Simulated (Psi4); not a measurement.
**CH3Cl (SMILES CCl) at HF/def2-TZVPP**

What is the vertical ionisation energy of CH3Cl at HF/def2-TZVPP? 

The calculation is run with Psi4 1.11.

2 further runs of the same task are left out: 2 set aside as unsound or not needed.

**Measured values to compare with.**

NIST CCCBDB quotes, for the gas: vertical ionisation energy 11.29 eV; dipole moment 1.87 D.

How close the calculation comes is told below.

### 1 The system as given

The species is CH3Cl (5 atoms), meant as a singlet with charge 0. SMILES: `CCl`. Geometry: relaxed at PBE0-D4/def2-TZVP.

Bond lengths: C1–Cl2 1.773 Å, C1–H3 1.087 Å, C1–H4 1.088 Å, C1–H5 1.088 Å. Angles: Cl2–C1–H3 108.7°, Cl2–C1–H4 108.7°, Cl2–C1–H5 108.6°, H3–C1–H4 110.3°, H3–C1–H5 110.3°, H4–C1–H5 110.3°.

### 2 Energy and gradient at HF/def2-TZVPP

The input, job.dat:

```
memory 1600 MB

molecule {
  0 1
  C
  Cl 1 R2
  H 1 R3 2 A3
  H 1 R4 3 A4 2 D4
  H 1 R5 3 A5 4 D5

  R2 = 1.77297
  R3 = 1.087452
  A3 = 108.65498
  R4 = 1.087548
  A4 = 110.28018
  D4 = 118.98597
  R5 = 1.087527
  A5 = 110.28189
  D5 = 122.03188
  symmetry c1
}

set {
  basis         def2-TZVPP
  puream        true
  e_convergence 1e-09
  d_convergence 1e-08
  scf_type      pk
}

e_tot, wfn = gradient("hf", return_wfn=True)
oeprop(wfn, "MAYER_INDICES", "WIBERG_LOWDIN_INDICES", "LOWDIN_CHARGES", title="HF")
```

Launch:

```sh
psi4 job.dat job.out -n 1
```

job.out:

```text
[...]
  Running in c1 symmetry.
[...]
  Nuclear repulsion =   51.538279347123733
[...]
  Multiplicity = 1
[...]
  Nalpha       = 13
  Nbeta        = 13
[...]
    Number of basis functions: 115
[...]
   @RHF iter   1:  -499.10820659123021   -3.76450e-01   2.11213e-03 DIIS/ADIIS
[...]
   @RHF iter  10:  -499.14095339597873   -2.56932e-11   5.07683e-09 DIIS
[...]
    Orbital Energies [Eh]
    ---------------------
    Doubly Occupied:
       1A   -104.820430     2A    -11.287984     3A    -10.548538
       4A     -8.015535     5A     -8.013969     6A     -8.013969
       7A     -1.128638     8A     -0.912579     9A     -0.616726
      10A     -0.616694    11A     -0.546993    12A     -0.433951
      13A     -0.433945
[...]
  @RHF Final Energy:  -499.14095339597873
   => Energetics <=
    Nuclear Repulsion Energy =             51.5382793471237335
    One-Electron Energy =                -790.5785611963832480
    Two-Electron Energy =                 239.8993284532807593
    Total Energy =                       -499.1409533959787268
[...]
 Multipole Moments:
 ------------------------------------------------------------------------------------
     Multipole            Electronic (a.u.)      Nuclear  (a.u.)        Total (a.u.)
 ------------------------------------------------------------------------------------
 L = 1.  Multiply by 2.5417464519 to convert [e a0] to [Debye]
 Dipole X            :          0.0000004            0.0000053            0.0000057
 Dipole Y            :          0.0002016           -0.0002127           -0.0000110
 Dipole Z            :          4.0946046           -4.9138213           -0.8192168
 Magnitude           :                                                    0.8192168
[...]
  -Total Gradient:
     Atom            X                  Y                   Z
    ------   -----------------  -----------------  -----------------
       1        0.000007788367     0.000071569751     0.010826569390
       2        0.000003344425    -0.000005875804    -0.002879479464
       3       -0.000001317118     0.007210543956    -0.002641763948
       4       -0.006292929585    -0.003640211161    -0.002658438279
       5        0.006283113911    -0.003636026742    -0.002646887707
[...]
```

It took 14 s on 1 thread of Intel Xeon Platinum 8259CL at 2.50GHz (Skylake/Cascade Lake), shared host; peak memory 0.53 GiB.

### 3 The doublet cation: a single-point energy at UHF/def2-TZVPP

The input, input.dat:

```
memory 1600 mb

molecule {
  1 2
  C     -0.120900     0.010000     0.051300
  Cl     1.469400    -0.290800    -0.672500
  H     -0.284800    -0.715400     0.844700
  H     -0.880000    -0.097100    -0.720100
  H     -0.133800     1.019700     0.455100
  symmetry c1
  no_reorient
  no_com
}

set basis def2-TZVPP
set reference uhf
set puream true
set e_convergence 1e-09
set d_convergence 1e-08
set scf_type pk
set maxiter 100

energy_value, wavefunction = energy('scf', return_wfn=True)
oeprop(wavefunction, 'QUADRUPOLE', 'WIBERG_LOWDIN_INDICES', 'LOWDIN_CHARGES', title='SCF')
print_variables()
```

Launch:

```sh
psi4 -n 1 input.dat output.dat
```

output.dat:

```text
[...]
  Running in c1 symmetry.
[...]
  Nuclear repulsion =   51.538287153676670
[...]
  Multiplicity = 2
[...]
  Nalpha       = 13
  Nbeta        = 12
[...]
    Number of basis functions: 115
[...]
   @UHF iter   1:  -498.69078096267560    4.09793e-02   2.52594e-03 DIIS/ADIIS
[...]
   @UHF iter  14:  -498.76398323213749   -1.26761e-11   7.37981e-09 DIIS
[...]
   @S^2 Observed:                7.624111174E-01
[...]
    Orbital Energies [Eh]
    ---------------------
    Alpha Occupied:
       1A   -105.234604     2A    -11.548127     3A    -10.956875
       4A     -8.442710     5A     -8.419051     6A     -8.417412
       7A     -1.510029     8A     -1.202550     9A     -0.935914
      10A     -0.892899    11A     -0.871731    12A     -0.813355
      13A     -0.769247
    Alpha Virtual:
      14A     -0.091654    15A     -0.040365    16A      0.011190
      17A      0.015945    18A      0.064752    19A      0.097175
      20A      0.105259    21A      0.165628    22A      0.204259
      23A      0.231626    24A      0.243972    25A      0.260409
[...]
  @UHF Final Energy:  -498.76398323213749
   => Energetics <=
    Nuclear Repulsion Energy =             51.5382871536766700
    One-Electron Energy =                -781.7312476277285214
    Two-Electron Energy =                 231.4289772419143105
    Total Energy =                       -498.7639832321374911
  UHF NO Occupations:
  HONO-2 :   11  A 1.9994424
  HONO-1 :   12  A 1.9951926
[...]
 Multipole Moments:
 ------------------------------------------------------------------------------------
     Multipole            Electronic (a.u.)      Nuclear  (a.u.)        Total (a.u.)
 ------------------------------------------------------------------------------------
 L = 1.  Multiply by 2.5417464519 to convert [e a0] to [Debye]
 Dipole X            :        -42.1751998           43.3801750            1.2049751
 Dipole Y            :          8.6004931           -8.8371153           -0.2366222
 Dipole Z            :         19.3573845          -19.9271620           -0.5697774
 Magnitude           :                                                    1.3537361
 L = 2.  Multiply by 1.3450342976 to convert [e a0^2] to [Debye ang]
 Quadrupole XX       :       -141.8484606          134.5092722           -7.3391884
 Quadrupole XY       :         24.7821107          -25.4210599           -0.6389492
[...]
```

Wall time 6.9 s (1 thread of Intel Xeon Platinum 8259CL at 2.50GHz (Skylake/Cascade Lake), shared host); peak memory 0.54 GiB.

### 4 Summary of results

Level: HF/def2-TZVPP.

| quantity | value |
| --- | --- |
| singlet CH3Cl: total energy | -499.14095 Eh |
| singlet CH3Cl: dipole moment | 2.08 D |
| singlet CH3Cl: HOMO energy | -11.81 eV |
| singlet CH3Cl: LUMO energy | 3.89 eV |
| singlet CH3Cl: HOMO–LUMO gap | 15.70 eV |
| singlet CH3Cl: largest force on an atom | 0.557 eV/Å |
| doublet cation: total energy | -498.76398 Eh |
| doublet cation: HOMO energy (highest over α and β) | -20.47 eV |
| doublet cation: LUMO energy (lowest over α and β) | -8.80 eV |
| doublet cation: ⟨S²⟩ | 0.762 |
| vertical ionisation energy (to the doublet cation) | 10.258 eV |

In words: Removing an electron at fixed nuclei costs 10.26 eV (990 kJ/mol). The largest force (singlet CH3Cl) is 0.56 eV/Å: the shape isn't a stationary point for this species at this level. The negative HOMO energy of the first species, 11.81 eV, lies 1.55 eV above that difference. The measured vertical value is 11.29 eV (NIST CCCBDB): this level is 1.03 eV (9 %) too low. At HF/def2-TZVPP: Experiment gives 1.87 D for the dipole moment (NIST CCCBDB), so the computed value is 0.21 D (11 %) too high.
